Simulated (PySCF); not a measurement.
# C₄H₆: core binding energies at several levels of theory, part 2 of 3

PySCF 2.14.0. Atoms count from 0. Earlier steps stand in the parts before.

## Step 7: Core holes by ΔSCF: PBE, X2C

The job: settings as JSON, then the geometry in Å.

```
{"job": {"kind": "xps", "xc": "PBE"}, "charge": 0, "multiplicity": 1}
C      1.924278     0.290703    -0.882005
C      0.925944    -0.106556    -0.081105
C     -0.473264     0.232553    -0.286697
C     -1.470024    -0.165850     0.515928
H      1.731287     0.911965    -1.762247
H      2.962252     0.010854    -0.686406
H      1.153176    -0.728703     0.793281
H     -0.701448     0.855492    -1.160224
H     -2.508037     0.113830     0.322506
H     -1.275829    -0.787816     1.395384
```

With the program's defaults for keys left out, this is: delta-SCF UKS PBE, pcX-2 on the ionised atom, pcseg-1 elsewhere, spin-free X2C.

Output:

```text
ground state, core basis on atom 0 (C), 117 functions
  cycle   1  E = -155.76969330  |g| = 4.28e-01
  cycle   2  E = -155.72640237  |g| = 5.80e-01
  cycle   3  E = -155.82193526  |g| = 7.38e-02
  cycle   4  E = -155.82272202  |g| = 5.47e-02
  cycle   5  E = -155.82359151  |g| = 1.11e-02
  cycle   6  E = -155.82361917  |g| = 3.99e-03
  cycle   7  E = -155.82362432  |g| = 9.56e-04
  cycle   8  E = -155.82362436  |g| = 2.37e-04
  E(ground) = -155.82425358 Eh
hole in C 1s of atom 0
  cycle   1  E = -144.61471948  |g| = 1.52e+00
  cycle   2  E = -143.17663595  |g| = 2.18e+00
  cycle   3  E = -144.97987142  |g| = 6.06e-01
  cycle   4  E = -145.02678807  |g| = 5.01e-01
  cycle   5  E = -145.17947142  |g| = 1.50e-01
  cycle   6  E = -145.18970477  |g| = 7.43e-02
  cycle   7  E = -145.19267286  |g| = 1.17e-02
  cycle   8  E = -145.19272505  |g| = 5.56e-03
  cycle   9  E = -145.19274311  |g| = 1.26e-03
  cycle  10  E = -145.19274467  |g| = 3.81e-04
  E(ion) = -145.19328435 Eh   <S^2> = 0.7709   hole on atom = 1.000   binding energy = 289.283 eV
ground state, core basis on atom 1 (C), 117 functions
  cycle   1  E = -155.82433169  |g| = 7.43e-02
  cycle   2  E = -155.82369306  |g| = 5.33e-02
  cycle   3  E = -155.82316769  |g| = 6.79e-02
  cycle   4  E = -155.82441638  |g| = 1.16e-02
  cycle   5  E = -155.82445818  |g| = 2.56e-03
  cycle   6  E = -155.82445948  |g| = 3.43e-04
  E(ground) = -155.82489616 Eh
hole in C 1s of atom 1
  cycle   1  E = -144.60695427  |g| = 1.53e+00
  cycle   2  E = -143.44050210  |g| = 2.14e+00
  cycle   3  E = -145.02150121  |g| = 5.53e-01
  cycle   4  E = -145.08135077  |g| = 4.04e-01
  cycle   5  E = -145.16484116  |g| = 9.60e-02
  cycle   6  E = -145.16913826  |g| = 2.48e-02
  cycle   7  E = -145.16940992  |g| = 1.24e-02
  cycle   8  E = -145.16946632  |g| = 8.07e-03
  cycle   9  E = -145.16951498  |g| = 1.07e-03
  cycle  10  E = -145.16951898  |g| = 4.58e-04
  E(ion) = -145.16983360 Eh   <S^2> = 0.7751   hole on atom = 1.000   binding energy = 289.939 eV
```

Run time: 8.3 s. Hardware: 1 thread of Arm Neoverse N1, shared host; peak memory 0.38 GiB.

Binding energies by hole, beside the orbital energy of the ground state; the difference holds orbital relaxation and, for a density functional, its self-interaction error:

| hole | stands for | environment | ΔSCF (eV) | −ε (eV) | ⟨S²⟩ | measured (eV) |
| --- | --- | --- | --- | --- | --- | --- |
| C1s on C0 | C0, C3 | terminal =CH2 carbon | 289.28 | 269.1 | 0.771 | 290.25 |
| C1s on C1 | C1, C2 | alkene CH | 289.94 | 269.4 | 0.775 | 290.85 |

Measured: gas; Wang, Chong, Molecules 2025, 30, 2887 (The role of exchange energy in modeling core-electron binding energies of strongly polar bonds).

Each hole run stands for the others of its class of like atoms.

## Step 8: Core holes by ΔSCF: TPSS, X2C

Same as in step 7 but for these lines:

```diff
@@ -1,2 +1,2 @@
-{"job": {"kind": "xps", "xc": "PBE"}, "charge": 0, "multiplicity": 1}
+{"job": {"kind": "xps", "xc": "TPSS"}, "charge": 0, "multiplicity": 1}
 C      1.924278     0.290703    -0.882005
```

With the program's defaults for keys left out, this is: delta-SCF UKS TPSS, pcX-2 on the ionised atom, pcseg-1 elsewhere, spin-free X2C.

Output:

```text
ground state, core basis on atom 0 (C), 117 functions
  cycle   1  E = -156.02587601  |g| = 3.95e-01
  cycle   2  E = -156.00363601  |g| = 4.84e-01
  cycle   3  E = -156.07010892  |g| = 6.41e-02
  cycle   4  E = -156.07047451  |g| = 5.47e-02
  cycle   5  E = -156.07136326  |g| = 9.71e-03
  cycle   6  E = -156.07138557  |g| = 3.88e-03
  cycle   7  E = -156.07138821  |g| = 8.32e-04
  cycle   8  E = -156.07138748  |g| = 2.28e-04
  E(ground) = -156.07186393 Eh
hole in C 1s of atom 0
  cycle   1  E = -144.82984835  |g| = 1.52e+00
  cycle   2  E = -143.55109486  |g| = 2.11e+00
  cycle   3  E = -145.22499137  |g| = 5.67e-01
  cycle   4  E = -145.26543918  |g| = 4.68e-01
  cycle   5  E = -145.40292988  |g| = 1.33e-01
  cycle   6  E = -145.41120624  |g| = 6.21e-02
  cycle   7  E = -145.41331806  |g| = 9.28e-03
  cycle   8  E = -145.41335513  |g| = 4.67e-03
  cycle   9  E = -145.41336963  |g| = 1.64e-03
  cycle  10  E = -145.41337366  |g| = 5.66e-04
  cycle  11  E = -145.41337484  |g| = 1.69e-04
  E(ion) = -145.41375437 Eh   <S^2> = 0.7759   hole on atom = 1.000   binding energy = 290.022 eV
ground state, core basis on atom 1 (C), 117 functions
  cycle   1  E = -156.07214428  |g| = 4.34e-01
  cycle   2  E = -156.07164703  |g| = 4.91e-02
  cycle   3  E = -156.06837545  |g| = 1.18e-01
  cycle   4  E = -156.07224380  |g| = 9.48e-03
  cycle   5  E = -156.07227097  |g| = 2.12e-03
  cycle   6  E = -156.07227171  |g| = 3.72e-04
  E(ground) = -156.07257369 Eh
hole in C 1s of atom 1
  cycle   1  E = -144.82405798  |g| = 1.53e+00
  cycle   2  E = -143.80868529  |g| = 2.06e+00
  cycle   3  E = -145.26583785  |g| = 5.11e-01
  cycle   4  E = -145.32133723  |g| = 3.60e-01
  cycle   5  E = -145.38843340  |g| = 8.36e-02
  cycle   6  E = -145.39179330  |g| = 2.21e-02
  cycle   7  E = -145.39197612  |g| = 1.54e-02
  cycle   8  E = -145.39212430  |g| = 5.38e-03
  cycle   9  E = -145.39216272  |g| = 1.82e-03
  cycle  10  E = -145.39218130  |g| = 5.81e-04
  cycle  11  E = -145.39218274  |g| = 1.89e-04
  E(ion) = -145.39236694 Eh   <S^2> = 0.7852   hole on atom = 1.000   binding energy = 290.623 eV
```

Wall time 14 s (1 thread of Arm Neoverse N1, shared host); peak memory 0.38 GiB.

Binding energies by hole, beside the orbital energy of the ground state; the difference holds orbital relaxation and, for a density functional, its self-interaction error:

| hole | stands for | environment | ΔSCF (eV) | −ε (eV) | ⟨S²⟩ | measured (eV) |
| --- | --- | --- | --- | --- | --- | --- |
| C1s on C0 | C0, C3 | terminal =CH2 carbon | 290.02 | 271.9 | 0.776 | 290.25 |
| C1s on C1 | C1, C2 | alkene CH | 290.62 | 272.1 | 0.785 | 290.85 |

Measured: gas; Wang, Chong, Molecules 2025, 30, 2887 (The role of exchange energy in modeling core-electron binding energies of strongly polar bonds).

Each hole run stands for the others of its class of like atoms.

## Step 9: Core holes by ΔSCF: HF, X2C

Same as in step 8 but for these lines:

```diff
@@ -1,2 +1,2 @@
-{"job": {"kind": "xps", "xc": "TPSS"}, "charge": 0, "multiplicity": 1}
+{"job": {"kind": "xps", "xc": "HF"}, "charge": 0, "multiplicity": 1}
 C      1.924278     0.290703    -0.882005
```

Level: delta-SCF UKS HF, pcX-2 on the ionised atom, pcseg-1 elsewhere, spin-free X2C.

Output:

```text
ground state, core basis on atom 0 (C), 117 functions
  cycle   1  E = -154.91639806  |g| = 3.36e-01
  cycle   2  E = -154.95902848  |g| = 9.74e-02
  cycle   3  E = -154.96252300  |g| = 4.14e-02
  cycle   4  E = -154.96303070  |g| = 7.06e-03
  cycle   5  E = -154.96304809  |g| = 1.95e-03
  cycle   6  E = -154.96304999  |g| = 3.82e-04
  E(ground) = -154.96304999 Eh
hole in C 1s of atom 0
  cycle   1  E = -143.72518178  |g| = 1.49e+00
  cycle   2  E = -144.03260839  |g| = 8.92e-01
  cycle   3  E = -144.30191674  |g| = 1.19e-01
  cycle   4  E = -144.31021671  |g| = 3.41e-02
  cycle   5  E = -144.31159822  |g| = 2.08e-02
  cycle   6  E = -144.31279742  |g| = 1.22e-02
  cycle   7  E = -144.31338261  |g| = 9.40e-03
  cycle   8  E = -144.31394072  |g| = 7.51e-03
  cycle   9  E = -144.31438979  |g| = 5.94e-03
  cycle  10  E = -144.31470584  |g| = 5.38e-03
  cycle  11  E = -144.31502438  |g| = 4.71e-03
  cycle  12  E = -144.31547546  |g| = 3.12e-03
  cycle  13  E = -144.31560615  |g| = 1.17e-03
  cycle  14  E = -144.31561268  |g| = 5.20e-04
  cycle  15  E = -144.31561447  |g| = 2.83e-04
  E(ion) = -144.31561447 Eh   <S^2> = 1.0428   hole on atom = 1.000   binding energy = 289.731 eV
ground state, core basis on atom 1 (C), 117 functions
  cycle   1  E = -154.96454610  |g| = 2.69e-02
  cycle   2  E = -154.96462321  |g| = 5.81e-03
  cycle   3  E = -154.96463050  |g| = 3.38e-03
  cycle   4  E = -154.96463330  |g| = 4.39e-04
  E(ground) = -154.96463330 Eh
hole in C 1s of atom 1
  cycle   1  E = -143.71870273  |g| = 1.50e+00
  cycle   2  E = -144.01784793  |g| = 8.80e-01
  cycle   3  E = -144.27575438  |g| = 1.36e-01
  cycle   4  E = -144.28473312  |g| = 3.89e-02
  cycle   5  E = -144.28610272  |g| = 2.32e-02
  cycle   6  E = -144.28769668  |g| = 1.89e-02
  cycle   7  E = -144.28928460  |g| = 1.71e-02
  cycle   8  E = -144.29110592  |g| = 1.62e-02
  cycle   9  E = -144.29365951  |g| = 1.40e-02
  cycle  10  E = -144.29557310  |g| = 1.21e-02
  cycle  11  E = -144.29655556  |g| = 1.13e-02
  cycle  12  E = -144.29786464  |g| = 7.18e-03
  cycle  13  E = -144.29810965  |g| = 5.73e-03
  cycle  14  E = -144.29826616  |g| = 3.89e-03
  cycle  15  E = -144.29835455  |g| = 1.26e-03
  cycle  16  E = -144.29835643  |g| = 9.73e-04
  cycle  17  E = -144.29836328  |g| = 1.86e-04
  E(ion) = -144.29836328 Eh   <S^2> = 1.3478   hole on atom = 1.000   binding energy = 290.244 eV
```

Run time: 6.7 s. Hardware: 1 thread of Arm Neoverse N1, shared host; peak memory 0.38 GiB.

Binding energies by hole, beside the orbital energy of the ground state; the difference holds orbital relaxation and, for a density functional, its self-interaction error:

| hole | stands for | environment | ΔSCF (eV) | −ε (eV) | ⟨S²⟩ | measured (eV) |
| --- | --- | --- | --- | --- | --- | --- |
| C1s on C0 | C0, C3 | terminal =CH2 carbon | 289.73 (doubtful) | 305.8 | 1.043 | 290.25 |
| C1s on C1 | C1, C2 | alkene CH | 290.24 (doubtful) | 306.0 | 1.348 | 290.85 |

Measured: gas; Wang, Chong, Molecules 2025, 30, 2887 (The role of exchange energy in modeling core-electron binding energies of strongly polar bonds).

Each hole run stands for the others of its class of like atoms.

Doubtful: the ion did not converge, its hole moved, or its ⟨S²⟩ is well above 0.75.

## Step 10: Core holes by ΔSCF: CAM-B3LYP, X2C

Same as in step 9 but for these lines:

```diff
@@ -1,2 +1,2 @@
-{"job": {"kind": "xps", "xc": "HF"}, "charge": 0, "multiplicity": 1}
+{"job": {"kind": "xps", "xc": "CAM-B3LYP"}, "charge": 0, "multiplicity": 1}
 C      1.924278     0.290703    -0.882005
```

Level: delta-SCF UKS CAM-B3LYP, pcX-2 on the ionised atom, pcseg-1 elsewhere, spin-free X2C.

Output:

```text
ground state, core basis on atom 0 (C), 117 functions
  cycle   1  E = -155.92857452  |g| = 2.29e-01
  cycle   2  E = -155.93905675  |g| = 1.49e-01
  cycle   3  E = -155.94465087  |g| = 2.48e-02
  cycle   4  E = -155.94477355  |g| = 1.57e-02
  cycle   5  E = -155.94483701  |g| = 1.73e-03
  cycle   6  E = -155.94483812  |g| = 3.79e-04
  E(ground) = -155.94517914 Eh
hole in C 1s of atom 0
  cycle   1  E = -144.70467140  |g| = 1.51e+00
  cycle   2  E = -144.39589506  |g| = 1.56e+00
  cycle   3  E = -145.24664436  |g| = 2.69e-01
  cycle   4  E = -145.27675702  |g| = 1.05e-01
  cycle   5  E = -145.28270624  |g| = 2.75e-02
  cycle   6  E = -145.28308754  |g| = 9.84e-03
  cycle   7  E = -145.28318273  |g| = 3.75e-03
  cycle   8  E = -145.28322552  |g| = 2.19e-03
  cycle   9  E = -145.28324896  |g| = 1.71e-03
  cycle  10  E = -145.28325982  |g| = 6.69e-04
  cycle  11  E = -145.28326351  |g| = 3.48e-04
  E(ion) = -145.28355961 Eh   <S^2> = 0.7761   hole on atom = 1.000   binding energy = 290.117 eV
ground state, core basis on atom 1 (C), 117 functions
  cycle   1  E = -155.94531567  |g| = 4.53e-02
  cycle   2  E = -155.94531501  |g| = 1.43e-02
  cycle   3  E = -155.94532084  |g| = 1.33e-02
  cycle   4  E = -155.94536348  |g| = 1.00e-03
  cycle   5  E = -155.94536352  |g| = 1.14e-04
  E(ground) = -155.94558942 Eh
hole in C 1s of atom 1
  cycle   1  E = -144.69651193  |g| = 1.51e+00
  cycle   2  E = -144.44357726  |g| = 1.53e+00
  cycle   3  E = -145.22234498  |g| = 2.87e-01
  cycle   4  E = -145.25249261  |g| = 1.08e-01
  cycle   5  E = -145.25803824  |g| = 1.87e-02
  cycle   6  E = -145.25828770  |g| = 7.36e-03
  cycle   7  E = -145.25839684  |g| = 4.55e-03
  cycle   8  E = -145.25852833  |g| = 2.95e-03
  cycle   9  E = -145.25861460  |g| = 1.81e-03
  cycle  10  E = -145.25863695  |g| = 1.27e-03
  cycle  11  E = -145.25864593  |g| = 6.00e-04
  cycle  12  E = -145.25864883  |g| = 2.89e-04
  E(ion) = -145.25880712 Eh   <S^2> = 0.7963   hole on atom = 1.000   binding energy = 290.802 eV
```

Run time: 16 s. Hardware: 1 thread of Arm Neoverse N1, shared host; peak memory 0.52 GiB.

Binding energies by hole, beside the orbital energy of the ground state; the difference holds orbital relaxation and, for a density functional, its self-interaction error:

| hole | stands for | environment | ΔSCF (eV) | −ε (eV) | ⟨S²⟩ | measured (eV) |
| --- | --- | --- | --- | --- | --- | --- |
| C1s on C0 | C0, C3 | terminal =CH2 carbon | 290.12 | 279.0 | 0.776 | 290.25 |
| C1s on C1 | C1, C2 | alkene CH | 290.80 | 279.2 | 0.796 | 290.85 |

Measured: gas; Wang, Chong, Molecules 2025, 30, 2887 (The role of exchange energy in modeling core-electron binding energies of strongly polar bonds).

Each hole run stands for the others of its class of like atoms.

## Step 11: Core holes by ΔSCF: SCAN, X2C

Same as in step 10 but for these lines:

```diff
@@ -1,2 +1,2 @@
-{"job": {"kind": "xps", "xc": "CAM-B3LYP"}, "charge": 0, "multiplicity": 1}
+{"job": {"kind": "xps", "basis": "pcX-1"}, "charge": 0, "multiplicity": 1}
 C      1.924278     0.290703    -0.882005
```

Level: delta-SCF UKS SCAN, pcX-1 on the ionised atom, pcseg-1 elsewhere, spin-free X2C.

Output:

```text
ground state, core basis on atom 0 (C), 96 functions
  cycle   1  E = -155.88370891  |g| = 3.92e-01
  cycle   2  E = -155.87245459  |g| = 4.42e-01
  cycle   3  E = -155.92822047  |g| = 4.69e-02
  cycle   4  E = -155.92839689  |g| = 4.01e-02
  cycle   5  E = -155.92882503  |g| = 2.75e-03
  cycle   6  E = -155.92882578  |g| = 2.41e-03
  cycle   7  E = -155.92882767  |g| = 8.26e-04
  cycle   8  E = -155.92882743  |g| = 9.60e-05
  E(ground) = -155.93620450 Eh
hole in C 1s of atom 0
  cycle   1  E = -144.68639977  |g| = 1.50e+00
  cycle   2  E = -143.64926418  |g| = 1.93e+00
  cycle   3  E = -145.07858781  |g| = 5.73e-01
  cycle   4  E = -145.16790826  |g| = 3.82e-01
  cycle   5  E = -145.25964265  |g| = 1.31e-01
  cycle   6  E = -145.26854917  |g| = 5.19e-02
  cycle   7  E = -145.27004588  |g| = 7.14e-03
  cycle   8  E = -145.27009459  |g| = 4.43e-03
  cycle   9  E = -145.27011452  |g| = 3.18e-03
  cycle  10  E = -145.27013040  |g| = 1.26e-03
  cycle  11  E = -145.27013766  |g| = 7.96e-04
  cycle  12  E = -145.27013979  |g| = 3.53e-04
  E(ion) = -145.27681606 Eh   <S^2> = 0.7926   hole on atom = 1.000   binding energy = 290.057 eV
ground state, core basis on atom 1 (C), 96 functions
  cycle   1  E = -155.92857546  |g| = 6.01e-02
  cycle   2  E = -155.92472699  |g| = 1.29e-01
  cycle   3  E = -155.92944991  |g| = 1.09e-02
  cycle   4  E = -155.92947263  |g| = 7.56e-03
  cycle   5  E = -155.92948832  |g| = 2.38e-03
  cycle   6  E = -155.92948917  |g| = 4.98e-04
  E(ground) = -155.93681737 Eh
hole in C 1s of atom 1
  cycle   1  E = -144.67690104  |g| = 1.51e+00
  cycle   2  E = -143.88137932  |g| = 1.88e+00
  cycle   3  E = -145.11763552  |g| = 5.14e-01
  cycle   4  E = -145.19495308  |g| = 2.99e-01
  cycle   5  E = -145.24168788  |g| = 7.94e-02
  cycle   6  E = -145.24455153  |g| = 3.54e-02
  cycle   7  E = -145.24526548  |g| = 2.07e-02
  cycle   8  E = -145.24561535  |g| = 7.88e-03
  cycle   9  E = -145.24586264  |g| = 7.03e-03
  cycle  10  E = -145.24610018  |g| = 6.03e-03
  cycle  11  E = -145.24642157  |g| = 3.69e-03
  cycle  12  E = -145.24643888  |g| = 2.13e-03
  cycle  13  E = -145.24646665  |g| = 1.06e-03
  cycle  14  E = -145.24646772  |g| = 3.35e-04
  E(ion) = -145.25233057 Eh   <S^2> = 0.9038   hole on atom = 1.000   binding energy = 290.740 eV
```

Run time: 12 s. Hardware: 1 thread of Arm Neoverse N1, shared host; peak memory 0.33 GiB.

The holes in one table. −ε is the ground-state orbital energy:

| hole | stands for | environment | ΔSCF (eV) | −ε (eV) | ⟨S²⟩ | measured (eV) |
| --- | --- | --- | --- | --- | --- | --- |
| C1s on C0 | C0, C3 | terminal =CH2 carbon | 290.06 | 273.5 | 0.793 | 290.25 |
| C1s on C1 | C1, C2 | alkene CH | 290.74 (doubtful) | 273.8 | 0.904 | 290.85 |

Measured: gas; Wang, Chong, Molecules 2025, 30, 2887 (The role of exchange energy in modeling core-electron binding energies of strongly polar bonds).

Each hole run stands for the others of its class of like atoms.

Doubtful: the ion did not converge, its hole moved, or its ⟨S²⟩ is well above 0.75.

(Continued in part 3 of 3.)
